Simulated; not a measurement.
# SiO (singlet): PBE0, B3LYP, BHLYP over a scan of the distance Si1–O2, 6-31G, part 2 of 3

Gaussian basis; 6-31G, all electrons in the functionals. Earlier steps stand in the parts before.

## Step 13: B3LYP, 1.225 Å

Input file in.yaml:

```yaml
crystal:
  periodic: [false, false, false]
  atoms:
    - {symbol: Si, position_ang: [0.000000, 0.000000, 0.000000]}
    - {symbol: O, position_ang: [0.000000, 0.000000, 1.225000]}
basis:
  gaussian: {orbitals: 6-31G}
hamiltonian: {xc: {name: B3LYP}}
```

The run is started by

```console
dft run in.yaml --threads 1 --pin off --events-out ev --progress --plain --max-ram 2393MiB
```

The program printed, shortened:

```text
Functional definition: B3LYP
  name "B3LYP"
  cite "Stephens, Devlin, Chabalowski & Frisch, J. Phys. Chem. 98, 11623 (1994) doi:10.1021/j100096a001"
  cite "Becke, Phys. Rev. A 38, 3098 (1988) doi:10.1103/PhysRevA.38.3098"
  cite "Lee, Yang & Parr, Phys. Rev. B 37, 785 (1988) doi:10.1103/PhysRevB.37.785"
  cite "Vosko, Wilk & Nusair, Can. J. Phys. 58, 1200 (1980) doi:10.1139/p80-159"
[...]
220 factors; integrals over basis functions are off by at most 9.3e-5 eV
[...]
mean field -9916.80382152 eV, -364.4358185898 hartree, gradient 2.3e-5 eV, S^2 0.000000; 0 other end points of the search recorded, 0 dependent functions left out
reference -9916.80398146 eV, -364.4358244675 hartree; 11, 11 occupied and 11, 11 virtual orbitals, 220 factors
Total energy: -9916.80398146 eV, -364.4358244675 hartree
```

It took 0.27 s on 1 thread of Arm Neoverse V2, shared host.

## Step 14: B3LYP, 1.355 Å

Input file in.yaml:

```yaml
crystal:
  periodic: [false, false, false]
  atoms:
    - {symbol: Si, position_ang: [0.000000, 0.000000, 0.000000]}
    - {symbol: O, position_ang: [0.000000, 0.000000, 1.355000]}
basis:
  gaussian: {orbitals: 6-31G}
hamiltonian: {xc: {name: B3LYP}}
```

Launched as before.

The program printed, shortened:

```text
Functional definition: B3LYP
  name "B3LYP"
  cite "Stephens, Devlin, Chabalowski & Frisch, J. Phys. Chem. 98, 11623 (1994) doi:10.1021/j100096a001"
  cite "Becke, Phys. Rev. A 38, 3098 (1988) doi:10.1103/PhysRevA.38.3098"
  cite "Lee, Yang & Parr, Phys. Rev. B 37, 785 (1988) doi:10.1103/PhysRevB.37.785"
  cite "Vosko, Wilk & Nusair, Can. J. Phys. 58, 1200 (1980) doi:10.1139/p80-159"
[...]
218 factors; integrals over basis functions are off by at most 1.1e-4 eV
[...]
mean field -9921.07164343 eV, -364.5926581521 hartree, gradient 1.5e-5 eV, S^2 0.000000; 0 other end points of the search recorded, 0 dependent functions left out
reference -9921.07180359 eV, -364.5926640379 hartree; 11, 11 occupied and 11, 11 virtual orbitals, 218 factors
Total energy: -9921.07180359 eV, -364.5926640379 hartree
```

It took 0.27 s on 1 thread of Arm Neoverse V2, shared host.

## Step 15: B3LYP, 1.509 Å

Input file in.yaml:

```yaml
crystal:
  periodic: [false, false, false]
  atoms:
    - {symbol: Si, position_ang: [0.000000, 0.000000, 0.000000]}
    - {symbol: O, position_ang: [0.000000, 0.000000, 1.508831]}
basis:
  gaussian: {orbitals: 6-31G}
hamiltonian: {xc: {name: B3LYP}}
```

The command is unchanged.

The program printed, shortened:

```text
Functional definition: B3LYP
  name "B3LYP"
  cite "Stephens, Devlin, Chabalowski & Frisch, J. Phys. Chem. 98, 11623 (1994) doi:10.1021/j100096a001"
  cite "Becke, Phys. Rev. A 38, 3098 (1988) doi:10.1103/PhysRevA.38.3098"
  cite "Lee, Yang & Parr, Phys. Rev. B 37, 785 (1988) doi:10.1103/PhysRevB.37.785"
  cite "Vosko, Wilk & Nusair, Can. J. Phys. 58, 1200 (1980) doi:10.1139/p80-159"
[...]
216 factors; integrals over basis functions are off by at most 1.2e-4 eV
[...]
mean field -9922.89186952 eV, -364.6595502270 hartree, gradient 3.2e-5 eV, S^2 0.000000; 0 other end points of the search recorded, 0 dependent functions left out
reference -9922.89202962 eV, -364.6595561107 hartree; 11, 11 occupied and 11, 11 virtual orbitals, 216 factors
Total energy: -9922.89202962 eV, -364.6595561107 hartree
```

Run time: 0.27 s. Hardware: 1 thread of Arm Neoverse V2, shared host.

## Step 16: B3LYP, 1.679 Å

Input file in.yaml:

```yaml
crystal:
  periodic: [false, false, false]
  atoms:
    - {symbol: Si, position_ang: [0.000000, 0.000000, 0.000000]}
    - {symbol: O, position_ang: [0.000000, 0.000000, 1.679000]}
basis:
  gaussian: {orbitals: 6-31G}
magnetization: {spin_polarized: true, initial_magnetization: 0}
hamiltonian: {xc: {name: B3LYP}}
```

The command is unchanged.

The program printed, shortened:

```text
Functional definition: B3LYP
  name "B3LYP"
  cite "Stephens, Devlin, Chabalowski & Frisch, J. Phys. Chem. 98, 11623 (1994) doi:10.1021/j100096a001"
  cite "Becke, Phys. Rev. A 38, 3098 (1988) doi:10.1103/PhysRevA.38.3098"
  cite "Lee, Yang & Parr, Phys. Rev. B 37, 785 (1988) doi:10.1103/PhysRevB.37.785"
  cite "Vosko, Wilk & Nusair, Can. J. Phys. 58, 1200 (1980) doi:10.1139/p80-159"
[...]
215 factors; integrals over basis functions are off by at most 1.3e-4 eV
[...]
mean field -9922.93394146 eV, -364.6610963424 hartree, gradient 2.4e-5 eV, S^2 0.000000; 0 other end points of the search recorded, 0 dependent functions left out
reference -9922.93409920 eV, -364.6611021394 hartree; 11, 11 occupied and 11, 11 virtual orbitals, 215 factors
Total energy: -9922.93409920 eV, -364.6611021394 hartree
```

Run time: 0.45 s. Hardware: 1 thread of Arm Neoverse V2, shared host.

From the report: ⟨S²⟩ of the determinant 0.000 (pure singlet: 0.00).

From 1.509 Å: -1.0 kcal/mol.

## Step 17: B3LYP, 1.878 Å

Edit in.yaml of step 16 so:

```diff
@@ -4,3 +4,3 @@
     - {symbol: Si, position_ang: [0.000000, 0.000000, 0.000000]}
-    - {symbol: O, position_ang: [0.000000, 0.000000, 1.679000]}
+    - {symbol: O, position_ang: [0.000000, 0.000000, 1.878000]}
 basis:
```

The command is unchanged.

The program printed, shortened:

```text
Functional definition: B3LYP
  name "B3LYP"
  cite "Stephens, Devlin, Chabalowski & Frisch, J. Phys. Chem. 98, 11623 (1994) doi:10.1021/j100096a001"
  cite "Becke, Phys. Rev. A 38, 3098 (1988) doi:10.1103/PhysRevA.38.3098"
  cite "Lee, Yang & Parr, Phys. Rev. B 37, 785 (1988) doi:10.1103/PhysRevB.37.785"
  cite "Vosko, Wilk & Nusair, Can. J. Phys. 58, 1200 (1980) doi:10.1139/p80-159"
[...]
215 factors; integrals over basis functions are off by at most 1.8e-4 eV
[...]
mean field -9921.90055294 eV, -364.6231200149 hartree, gradient 1.2e-6 eV, S^2 0.000000; 2 other end points of the search recorded, 0 dependent functions left out
reference -9921.90070443 eV, -364.6231255820 hartree; 11, 11 occupied and 11, 11 virtual orbitals, 215 factors
Total energy: -9921.90070443 eV, -364.6231255820 hartree
```

It took 0.69 s on 1 thread of Arm Neoverse V2, shared host.

From the report: ⟨S²⟩ of the determinant 0.000 (pure singlet: 0.00).

From 1.509 Å: +22.9 kcal/mol.

## Step 18: B3LYP, 2.077 Å

Edit in.yaml of step 17 so:

```diff
@@ -4,3 +4,3 @@
     - {symbol: Si, position_ang: [0.000000, 0.000000, 0.000000]}
-    - {symbol: O, position_ang: [0.000000, 0.000000, 1.878000]}
+    - {symbol: O, position_ang: [0.000000, 0.000000, 2.077000]}
 basis:
```

Same command.

The program printed, shortened:

```text
Functional definition: B3LYP
  name "B3LYP"
  cite "Stephens, Devlin, Chabalowski & Frisch, J. Phys. Chem. 98, 11623 (1994) doi:10.1021/j100096a001"
  cite "Becke, Phys. Rev. A 38, 3098 (1988) doi:10.1103/PhysRevA.38.3098"
  cite "Lee, Yang & Parr, Phys. Rev. B 37, 785 (1988) doi:10.1103/PhysRevB.37.785"
  cite "Vosko, Wilk & Nusair, Can. J. Phys. 58, 1200 (1980) doi:10.1139/p80-159"
[...]
215 factors; integrals over basis functions are off by at most 2.1e-4 eV
[...]
mean field -9920.56603071 eV, -364.5740772275 hartree, gradient 9.4e-6 eV, S^2 0.345845; 4 other end points of the search recorded, 0 dependent functions left out
reference -9920.56617949 eV, -364.5740826951 hartree; 11, 11 occupied and 11, 11 virtual orbitals, 215 factors
Total energy: -9920.56617949 eV, -364.5740826951 hartree
```

Run time: 1.2 s. Hardware: 1 thread of Arm Neoverse V2, shared host.

From the report: ⟨S²⟩ of the determinant 0.346 (pure singlet: 0.00).

From 1.509 Å: +53.6 kcal/mol.

## Step 19: B3LYP, 2.383 Å

Edit in.yaml of step 18 so:

```diff
@@ -4,3 +4,3 @@
     - {symbol: Si, position_ang: [0.000000, 0.000000, 0.000000]}
-    - {symbol: O, position_ang: [0.000000, 0.000000, 2.077000]}
+    - {symbol: O, position_ang: [0.000000, 0.000000, 2.383000]}
 basis:
```

The command is unchanged.

The program printed, shortened:

```text
Functional definition: B3LYP
  name "B3LYP"
  cite "Stephens, Devlin, Chabalowski & Frisch, J. Phys. Chem. 98, 11623 (1994) doi:10.1021/j100096a001"
  cite "Becke, Phys. Rev. A 38, 3098 (1988) doi:10.1103/PhysRevA.38.3098"
  cite "Lee, Yang & Parr, Phys. Rev. B 37, 785 (1988) doi:10.1103/PhysRevB.37.785"
  cite "Vosko, Wilk & Nusair, Can. J. Phys. 58, 1200 (1980) doi:10.1139/p80-159"
[...]
215 factors; integrals over basis functions are off by at most 2.2e-4 eV
[...]
mean field -9918.96224351 eV, -364.5151391349 hartree, gradient 2.3e-5 eV, S^2 0.956365; 10 other end points of the search recorded, 0 dependent functions left out
reference -9918.96239508 eV, -364.5151447049 hartree; 11, 11 occupied and 11, 11 virtual orbitals, 215 factors
Total energy: -9918.96239508 eV, -364.5151447049 hartree
```

Run time: 1.7 s. Hardware: 1 thread of Arm Neoverse V2, shared host.

From the report: ⟨S²⟩ of the determinant 0.956 (pure singlet: 0.00). The determinant is far from a pure spin state, so its energy mixes those of several spin states (harmless only where they are near-degenerate, as at dissociation).

From 1.509 Å: +90.6 kcal/mol.

## Step 20: B3LYP, 2.770 Å

Edit in.yaml of step 19 so:

```diff
@@ -4,3 +4,3 @@
     - {symbol: Si, position_ang: [0.000000, 0.000000, 0.000000]}
-    - {symbol: O, position_ang: [0.000000, 0.000000, 2.383000]}
+    - {symbol: O, position_ang: [0.000000, 0.000000, 2.770000]}
 basis:
```

The command is unchanged.

The program printed, shortened:

```text
Functional definition: B3LYP
  name "B3LYP"
  cite "Stephens, Devlin, Chabalowski & Frisch, J. Phys. Chem. 98, 11623 (1994) doi:10.1021/j100096a001"
  cite "Becke, Phys. Rev. A 38, 3098 (1988) doi:10.1103/PhysRevA.38.3098"
  cite "Lee, Yang & Parr, Phys. Rev. B 37, 785 (1988) doi:10.1103/PhysRevB.37.785"
  cite "Vosko, Wilk & Nusair, Can. J. Phys. 58, 1200 (1980) doi:10.1139/p80-159"
[...]
215 factors; integrals over basis functions are off by at most 2.9e-4 eV
[...]
mean field -9917.75515312 eV, -364.4707793811 hartree, gradient 3.8e-6 eV, S^2 1.316362; 14 other end points of the search recorded, 0 dependent functions left out
reference -9917.75530994 eV, -364.4707851442 hartree; 11, 11 occupied and 11, 11 virtual orbitals, 215 factors
Total energy: -9917.75530994 eV, -364.4707851442 hartree
```

Run time: 4 s. Hardware: 1 thread of Arm Neoverse V2, shared host.

From the report: ⟨S²⟩ of the determinant 1.316 (pure singlet: 0.00). The determinant is far from a pure spin state, so its energy mixes those of several spin states (harmless only where they are near-degenerate, as at dissociation).

From 1.509 Å: +118.5 kcal/mol.

## Step 21: B3LYP, 3.259 Å

Edit in.yaml of step 20 so:

```diff
@@ -4,3 +4,3 @@
     - {symbol: Si, position_ang: [0.000000, 0.000000, 0.000000]}
-    - {symbol: O, position_ang: [0.000000, 0.000000, 2.770000]}
+    - {symbol: O, position_ang: [0.000000, 0.000000, 3.259000]}
 basis:
```

Launched as before.

The program printed, shortened:

```text
Functional definition: B3LYP
  name "B3LYP"
  cite "Stephens, Devlin, Chabalowski & Frisch, J. Phys. Chem. 98, 11623 (1994) doi:10.1021/j100096a001"
  cite "Becke, Phys. Rev. A 38, 3098 (1988) doi:10.1103/PhysRevA.38.3098"
  cite "Lee, Yang & Parr, Phys. Rev. B 37, 785 (1988) doi:10.1103/PhysRevB.37.785"
  cite "Vosko, Wilk & Nusair, Can. J. Phys. 58, 1200 (1980) doi:10.1139/p80-159"
[...]
215 factors; integrals over basis functions are off by at most 2.4e-4 eV
[...]
mean field -9917.08208474 eV, -364.4460445746 hartree, gradient 5.2e-6 eV, S^2 1.686055; 19 other end points of the search recorded, 0 dependent functions left out
reference -9917.08223961 eV, -364.4460502658 hartree; 11, 11 occupied and 11, 11 virtual orbitals, 215 factors
Total energy: -9917.08223961 eV, -364.4460502658 hartree
```

It took 6.5 s on 1 thread of Arm Neoverse V2, shared host.

From the report: ⟨S²⟩ of the determinant 1.686 (pure singlet: 0.00). The determinant is far from a pure spin state, so its energy mixes those of several spin states (harmless only where they are near-degenerate, as at dissociation).

From 1.509 Å: +134.0 kcal/mol.

## Step 22: B3LYP, 4.140 Å

Edit in.yaml of step 21 so:

```diff
@@ -4,3 +4,3 @@
     - {symbol: Si, position_ang: [0.000000, 0.000000, 0.000000]}
-    - {symbol: O, position_ang: [0.000000, 0.000000, 3.259000]}
+    - {symbol: O, position_ang: [0.000000, 0.000000, 4.140000]}
 basis:
```

Same command.

The program printed, shortened:

```text
Functional definition: B3LYP
  name "B3LYP"
  cite "Stephens, Devlin, Chabalowski & Frisch, J. Phys. Chem. 98, 11623 (1994) doi:10.1021/j100096a001"
  cite "Becke, Phys. Rev. A 38, 3098 (1988) doi:10.1103/PhysRevA.38.3098"
  cite "Lee, Yang & Parr, Phys. Rev. B 37, 785 (1988) doi:10.1103/PhysRevB.37.785"
  cite "Vosko, Wilk & Nusair, Can. J. Phys. 58, 1200 (1980) doi:10.1139/p80-159"
[...]
215 factors; integrals over basis functions are off by at most 4.1e-4 eV
[...]
mean field -9916.69253393 eV, -364.4317288463 hartree, gradient 4.3e-6 eV, S^2 1.898711; 22 other end points of the search recorded, 0 dependent functions left out
reference -9916.69271294 eV, -364.4317354249 hartree; 11, 11 occupied and 11, 11 virtual orbitals, 215 factors
Total energy: -9916.69271294 eV, -364.4317354249 hartree
```

It took 8 s on 1 thread of Arm Neoverse V2, shared host.

From the report: ⟨S²⟩ of the determinant 1.899 (pure singlet: 0.00). The determinant is far from a pure spin state, so its energy mixes those of several spin states (harmless only where they are near-degenerate, as at dissociation).

From 1.509 Å: +143.0 kcal/mol.

## Step 23: B3LYP, 5.171 Å

Edit in.yaml of step 22 so:

```diff
@@ -4,3 +4,3 @@
     - {symbol: Si, position_ang: [0.000000, 0.000000, 0.000000]}
-    - {symbol: O, position_ang: [0.000000, 0.000000, 4.140000]}
+    - {symbol: O, position_ang: [0.000000, 0.000000, 5.171000]}
 basis:
```

Same command.

The program printed, shortened:

```text
Functional definition: B3LYP
  name "B3LYP"
  cite "Stephens, Devlin, Chabalowski & Frisch, J. Phys. Chem. 98, 11623 (1994) doi:10.1021/j100096a001"
  cite "Becke, Phys. Rev. A 38, 3098 (1988) doi:10.1103/PhysRevA.38.3098"
  cite "Lee, Yang & Parr, Phys. Rev. B 37, 785 (1988) doi:10.1103/PhysRevB.37.785"
  cite "Vosko, Wilk & Nusair, Can. J. Phys. 58, 1200 (1980) doi:10.1139/p80-159"
[...]
215 factors; integrals over basis functions are off by at most 1.4e-4 eV
[...]
mean field -9916.58550065 eV, -364.4277954458 hartree, gradient 1.2e-6 eV, S^2 1.975571; 18 other end points of the search recorded, 0 dependent functions left out
reference -9916.58568807 eV, -364.4278023334 hartree; 11, 11 occupied and 11, 11 virtual orbitals, 215 factors
Total energy: -9916.58568807 eV, -364.4278023334 hartree
```

Run time: 9 s. Hardware: 1 thread of Arm Neoverse V2, shared host.

From the report: ⟨S²⟩ of the determinant 1.976 (pure singlet: 0.00). The determinant is far from a pure spin state, so its energy mixes those of several spin states (harmless only where they are near-degenerate, as at dissociation).

From 1.509 Å: +145.4 kcal/mol.

## Step 24: BHLYP, 1.225 Å

Input file in.yaml:

```yaml
crystal:
  periodic: [false, false, false]
  atoms:
    - {symbol: Si, position_ang: [0.000000, 0.000000, 0.000000]}
    - {symbol: O, position_ang: [0.000000, 0.000000, 1.225000]}
basis:
  gaussian: {orbitals: 6-31G}
hamiltonian: {xc: {name: BHLYP}}
```

Launched as before.

The program printed, shortened:

```text
Functional definition: BHLYP
  name "BHLYP"
  cite "Becke, J. Chem. Phys. 98, 1372 (1993) doi:10.1063/1.464304"
  cite "Becke, Phys. Rev. A 38, 3098 (1988) doi:10.1103/PhysRevA.38.3098"
  cite "Lee, Yang & Parr, Phys. Rev. B 37, 785 (1988) doi:10.1103/PhysRevB.37.785"
[...]
220 factors; integrals over basis functions are off by at most 9.3e-5 eV
[...]
mean field -9915.30980021 eV, -364.3809143194 hartree, gradient 1.9e-5 eV, S^2 0.000000; 0 other end points of the search recorded, 0 dependent functions left out
reference -9915.30990758 eV, -364.3809182650 hartree; 11, 11 occupied and 11, 11 virtual orbitals, 220 factors
Total energy: -9915.30990758 eV, -364.3809182650 hartree
```

It took 0.24 s on 1 thread of Arm Neoverse V2, shared host.

[end of part 2 of 3]
